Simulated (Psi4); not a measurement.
**H2CO (formaldehyde): a chain of runs**

Aim: a structure relaxation (singlet H2CO, TPSS/6-31G*), then a single-point energy (doublet CH2O+, UTPSS/6-31G*), then a geometry optimisation (doublet CH2O+, UTPSS/6-31G*), then the energy (singlet H2CO, TPSS/6-31G*) of CH2O. 

The results are computed with Psi4 1.11.

**Experimental background.**

NIST CCCBDB quotes, for the gas: adiabatic ionisation energy 10.88 eV; dipole moment 2.33 D.

How close the calculation comes is told below.

### 1 The system as given

H2CO has 4 atoms, charge 0, and is taken as a singlet. As SMILES, `C=O`. The shape is that of a PBE0-D4/def2-TZVP optimisation. The run starts from this shape.

Bond lengths: C1–O2 1.195 Å, C1–H3 1.109 Å, C1–H4 1.109 Å. Angles: O2–C1–H3 122.0°, O2–C1–H4 122.0°, H3–C1–H4 116.0°.

### 2 A geometry optimisation at TPSS/6-31G(d) (density fitting, Cartesian functions) (run 1)

calc.inp reads:

```
memory 1600 mb

molecule molecule1 {
  0 1
  C
  O 1 R2
  H 1 R3 2 A3
  H 1 R4 3 A4 2 D4

  R2 = 1.195366
  R3 = 1.108684
  A3 = 122.0273
  R4 = 1.108774
  A4 = 115.9503
  D4 = 179.9965
}

set basis 6-31G*

result = optimize("tpss")
```

Started as:

```
$ psi4 -i calc.inp -o calc.out -n 1
```

calc.out, cut to the lines that bear on the results:

```text
[...]
  Running in c1 symmetry.
[...]
  Nuclear repulsion =   31.458071317381854
[...]
  Multiplicity = 1
[...]
  Nalpha       = 8
  Nbeta        = 8
[...]
    Number of basis functions: 34
[...]
   @DF-RKS iter   1:  -114.39798556354695   -2.40275e-01   1.53121e-02 DIIS/ADIIS
[...]
   @DF-RKS iter   8:  -114.51499778916092   -1.70530e-13   3.56295e-09 DIIS
[...]
    Orbital Energies [Eh]
    ---------------------
    Doubly Occupied:
       1A    -18.924089     2A    -10.096770     3A     -0.982864
       4A     -0.587738     5A     -0.444835     6A     -0.393742
       7A     -0.355618     8A     -0.221837
[...]
  @DF-RKS Final Energy:  -114.51499778916092
   => Energetics <=
    Nuclear Repulsion Energy =             31.0319095000781005
    One-Electron Energy =                -216.9970602478665000
    Two-Electron Energy =                  86.1596235641680721
    DFT Exchange-Correlation Energy =     -14.7094706055405773
    Empirical Dispersion Energy =           0.0000000000000000
    VV10 Nonlocal Energy =                  0.0000000000000000
    Total Energy =                       -114.5149977891609154
[...]
 Multipole Moments:
 ------------------------------------------------------------------------------------
     Multipole            Electronic (a.u.)      Nuclear  (a.u.)        Total (a.u.)
 ------------------------------------------------------------------------------------
 L = 1.  Multiply by 2.5417464519 to convert [e a0] to [Debye]
 Dipole X            :         -0.0005714            0.0006720            0.0001007
 Dipole Y            :         -0.0000013            0.0000008           -0.0000005
 Dipole Z            :          1.4196296           -2.2538829           -0.8342533
 Magnitude           :                                                    0.8342533
[...]
  -Total Gradient:
     Atom            X                  Y                   Z
    ------   -----------------  -----------------  -----------------
       1       -0.000081350691    -0.000000463532    -0.000206267810
       2        0.000026722406    -0.000000036376     0.000140610147
       3        0.000027320880    -0.000026015503     0.000027114022
       4        0.000027299086     0.000026515117     0.000027477427
[...]
    Final optimized geometry and variables:
    Molecular point group: c1
    Full point group: C1
    Geometry (in Angstrom), charge = 0, multiplicity = 1:
    C
    O             1          R2
    H             1          R3      2          A3
    H             1          R4      3          A4      2          D4
    A3        =  122.3671305664
    A4        =  115.2657505570
    D4        = -179.9562459133
    R2        =    1.2155646335
    R3        =    1.1129681900
    R4        =    1.1129671093
[...]
```

Standard output:

```text
Optimizer: Optimization complete!
```

Wall time 17 s (1 thread of AMD EPYC 9R45 (Zen 5), shared host); peak memory 0.44 GiB.

Step by step:

```
step  energy from the first frame kept (eV)  largest force (eV/Å)
   0                                 0.0000                1.8383
   1                                -0.0192                0.2520
   2                                -0.0192                0.1279
   3                                -0.0055                1.0228
   4                                -0.0165                0.3441
   5                                -0.0196                0.0114
```

After the run. Bond lengths: C1–O2 1.216 Å, C1–H3 1.113 Å, C1–H4 1.113 Å. Angles: O2–C1–H3 122.4°, O2–C1–H4 122.4°, H3–C1–H4 115.3°.

### 3 The doublet cation: a single-point energy at UTPSS/6-31G(d) (density fitting, Cartesian functions) (run 2)

job.dat reads:

```
memory 1.6 GB

molecule molecule1 {
  1 2
  C     -0.008771    -0.006882    -0.010171
  O      0.697770     0.548954     0.808024
  H     -0.555363     0.551526    -0.802709
  H     -0.154208    -1.110260    -0.020194
  symmetry c1
}

set globals {
  basis 6-31G*
  reference uks
}

energy("tpss")
print_variables()
```

Started as:

```
$ psi4 -n 1 job.dat job.out
```

job.out, cut to the lines that bear on the results:

```text
[...]
  Running in c1 symmetry.
[...]
  Nuclear repulsion =   31.031912628799745
[...]
  Multiplicity = 2
[...]
  Nalpha       = 8
  Nbeta        = 7
[...]
    Number of basis functions: 34
[...]
   @DF-UKS iter   1:  -114.11335522168851    1.24129e-02   4.70639e-03 ADIIS/DIIS
[...]
   @DF-UKS iter   9:  -114.12656015829930   -4.95828e-09   5.03793e-07 DIIS
[...]
   @S^2 Observed:                7.570668491E-01
[...]
    Orbital Energies [Eh]
    ---------------------
    Alpha Occupied:
       1A    -19.387961     2A    -10.462018     3A     -1.409682
       4A     -0.948300     5A     -0.832576     6A     -0.787126
       7A     -0.739493     8A     -0.650752
    Alpha Virtual:
       9A     -0.426695    10A     -0.190537    11A     -0.126020
      12A     -0.113176    13A      0.193494    14A      0.258419
      15A      0.284300    16A      0.324383    17A      0.475544
      18A      0.494349    19A      0.575789    20A      0.580823
      21A      0.669654    22A      1.000469    23A      1.095975
      24A      1.099868    25A      1.256260    26A      1.434748
[...]
  @DF-UKS Final Energy:  -114.12656015829930
   => Energetics <=
    Nuclear Repulsion Energy =             31.0319126287997449
    One-Electron Energy =                -210.8681209222504833
    Two-Electron Energy =                  80.0389802070694998
    DFT Exchange-Correlation Energy =     -14.3293320719180635
    Empirical Dispersion Energy =           0.0000000000000000
    VV10 Nonlocal Energy =                  0.0000000000000000
    Total Energy =                       -114.1265601582992986
[...]
 Multipole Moments:
 ------------------------------------------------------------------------------------
     Multipole            Electronic (a.u.)      Nuclear  (a.u.)        Total (a.u.)
 ------------------------------------------------------------------------------------
 L = 1.  Multiply by 2.5417464519 to convert [e a0] to [Debye]
 Dipole X            :          0.5066505           -1.3095302           -0.8028797
 Dipole Y            :          0.3988723           -1.0306892           -0.6318169
 Dipole Z            :          0.5873323           -1.5174981           -0.9301658
 Magnitude           :                                                    1.3816718
[...]
```

Wall time 5.1 s (1 thread of AMD EPYC 9R45 (Zen 5), shared host); peak memory 0.41 GiB.

### 4 The doublet cation: a structure relaxation at UTPSS/6-31G(d) (density fitting, Cartesian functions) (run 3)

input.dat reads:

```
memory 1600 mb

molecule mol {
  1 2
  C
  O 1 1.215564
  H 1 1.112968 2 122.36715
  H 1 1.112967 3 115.26572 2 -179.95616
  symmetry c1
}

set globals {
  basis     6-31G*
  reference uks
}

e, wfn = optimize('tpss', return_wfn=True)
```

Started as:

```
$ psi4 -i input.dat -o output.dat -n 1
```

output.dat, cut to the lines that bear on the results:

```text
[...]
  Running in c1 symmetry.
[...]
  Nuclear repulsion =   31.031922346161462
[...]
  Multiplicity = 2
[...]
  Nalpha       = 8
  Nbeta        = 7
[...]
    Number of basis functions: 34
[...]
   @DF-UKS iter   1:  -114.11335520741819    1.24137e-02   4.70640e-03 ADIIS/DIIS
[...]
   @DF-UKS iter   8:  -114.12728733835003   -4.83169e-12   9.61080e-09 DIIS
[...]
   @S^2 Observed:                7.569167992E-01
[...]
  @DF-UKS Final Energy:  -114.12728733835003
   => Energetics <=
    Nuclear Repulsion Energy =             31.1882612736306761
    One-Electron Energy =                -211.1803965807188774
    Two-Electron Energy =                  80.1975096812207511
    DFT Exchange-Correlation Energy =     -14.3326617124825724
    Empirical Dispersion Energy =           0.0000000000000000
    VV10 Nonlocal Energy =                  0.0000000000000000
    Total Energy =                       -114.1272873383500297
[...]
 Multipole Moments:
 ------------------------------------------------------------------------------------
     Multipole            Electronic (a.u.)      Nuclear  (a.u.)        Total (a.u.)
 ------------------------------------------------------------------------------------
 L = 1.  Multiply by 2.5417464519 to convert [e a0] to [Debye]
 Dipole X            :         -0.0000252            0.0000422            0.0000170
 Dipole Y            :          0.0000000           -0.0000000           -0.0000000
 Dipole Z            :          0.8327988           -2.1823791           -1.3495803
 Magnitude           :                                                    1.3495803
[...]
  -Total Gradient:
     Atom            X                  Y                   Z
    ------   -----------------  -----------------  -----------------
       1       -0.000004065628     0.000000003387    -0.000161190222
       2        0.000001283837    -0.000000000973     0.000119839521
       3        0.000001387701     0.000024493877     0.000010199584
       4        0.000001388948    -0.000024496293     0.000010199329
[...]
    Final optimized geometry and variables:
    Molecular point group: c1
    Full point group: C1
    Geometry (in Angstrom), charge = 1, multiplicity = 2:
    C
    O             1    1.206723
    H             1    1.120673      2  119.978352
    H             1    1.120673      3  120.043297      2 -179.997151
    Psi4 run time: 0:00:23.46
[...]
```

The script printed:

```text
Optimizer: Optimization complete!
```

It took 24 s on 1 thread of AMD EPYC 9R45 (Zen 5), shared host; peak memory 0.44 GiB.

The path in brief:

```
step  energy from the first frame kept (eV)  largest force (eV/Å)
   0                                 0.0000                0.8763
   1                                -0.0180                0.1016
   2                                 0.0041                0.7947
   3                                -0.0187                0.2008
   4                                -0.0198                0.0083
```

After the run. Bond lengths: C1–O2 1.207 Å, C1–H3 1.121 Å, C1–H4 1.121 Å. Angles: O2–C1–H3 120.0°, O2–C1–H4 120.0°, H3–C1–H4 120.0°.

### 5 A single-point energy at TPSS/6-31G(d) (density fitting, Cartesian functions) (run 4)

ch2o.in reads:

```
memory 1600 MB

molecule geom {
  0 1
  C     -0.007413    -0.005831    -0.008635
  O      0.693989     0.545963     0.803609
  H     -0.539706     0.596096    -0.789824
  H     -0.126041    -1.119872     0.018695
  symmetry c1
}


energy("tpss/6-31G*")
```

Started as:

```
$ psi4 ch2o.in ch2o.out -n 1
```

ch2o.out, cut to the lines that bear on the results:

```text
[...]
  Running in c1 symmetry.
[...]
  Nuclear repulsion =   31.188252335916417
[...]
  Multiplicity = 1
[...]
  Nalpha       = 8
  Nbeta        = 8
[...]
    Number of basis functions: 34
[...]
   @DF-RKS iter   1:  -114.39717854474333   -2.61033e-01   1.53745e-02 ADIIS/DIIS
[...]
   @DF-RKS iter   8:  -114.51403355769990   -7.76765e-10   1.57137e-07 DIIS
[...]
    Orbital Energies [Eh]
    ---------------------
    Doubly Occupied:
       1A    -18.921209     2A    -10.095935     3A     -0.986476
       4A     -0.581009     5A     -0.449894     6A     -0.391189
       7A     -0.357343     8A     -0.219885
[...]
  @DF-RKS Final Energy:  -114.51403355769990
   => Energetics <=
    Nuclear Repulsion Energy =             31.1882523359164168
    One-Electron Energy =                -217.3149297055072680
    Two-Electron Energy =                  86.3252639411889646
    DFT Exchange-Correlation Energy =     -14.7126201292980152
    Empirical Dispersion Energy =           0.0000000000000000
    VV10 Nonlocal Energy =                  0.0000000000000000
    Total Energy =                       -114.5140335576999036
[...]
 Multipole Moments:
 ------------------------------------------------------------------------------------
     Multipole            Electronic (a.u.)      Nuclear  (a.u.)        Total (a.u.)
 ------------------------------------------------------------------------------------
 L = 1.  Multiply by 2.5417464519 to convert [e a0] to [Debye]
 Dipole X            :          0.7933750           -1.2684638           -0.4750888
 Dipole Y            :          0.6241736           -0.9979317           -0.3737580
 Dipole Z            :          0.9188060           -1.4689824           -0.5501764
 Magnitude           :                                                    0.8173729
[...]
```

It took 3.6 s on 1 thread of AMD EPYC 9R45 (Zen 5), shared host; peak memory 0.41 GiB.

### 6 Summary of results

| quantity | value |
| --- | --- |
| run 1, TPSS/6-31G*: total energy at the end | -114.51500 Eh |
| run 1, TPSS/6-31G*: dipole moment | 2.12 D |
| run 1, TPSS/6-31G*: HOMO energy | -6.04 eV |
| run 1, TPSS/6-31G*: LUMO energy | -2.03 eV |
| run 1, TPSS/6-31G*: HOMO–LUMO gap | 4.01 eV |
| doublet cation, run 2: total energy | -114.12656 Eh |
| doublet cation, run 2: HOMO energy (highest over α and β) | -17.71 eV |
| doublet cation, run 2: LUMO energy (lowest over α and β) | -15.05 eV |
| doublet cation, run 2: ⟨S²⟩ | 0.757 |
| doublet cation, run 3: total energy at the end | -114.12729 Eh |
| doublet cation, run 3: HOMO energy (highest over α and β) | -17.68 eV |
| doublet cation, run 3: LUMO energy (lowest over α and β) | -15.01 eV |
| doublet cation, run 3: ⟨S²⟩ | 0.757 |
| run 4, TPSS/6-31G*: total energy | -114.51403 Eh |
| run 4, TPSS/6-31G*: dipole moment | 2.08 D |
| run 4, TPSS/6-31G*: HOMO energy | -5.98 eV |
| run 4, TPSS/6-31G*: LUMO energy | -1.93 eV |
| run 4, TPSS/6-31G*: HOMO–LUMO gap | 4.05 eV |
| adiabatic ionisation energy (to the doublet cation, no zero-point term) | 10.550 eV |

**Reading.** The adiabatic ionisation energy (to the doublet cation, no zero-point term) is 10.55 eV (243 kcal/mol). The measured adiabatic value is 10.88 eV (NIST CCCBDB), which includes the change in zero-point energy. The optimisation (run 1, TPSS/6-31G*) took 6 steps and changed the energy by -0.020 eV. At TPSS/6-31G*: The measured dipole moment is 2.33 D (NIST CCCBDB); the computed value is 0.21 D (9 %) too low. The optimisation (doublet cation, run 3) took 5 steps and changed the energy by -0.020 eV.
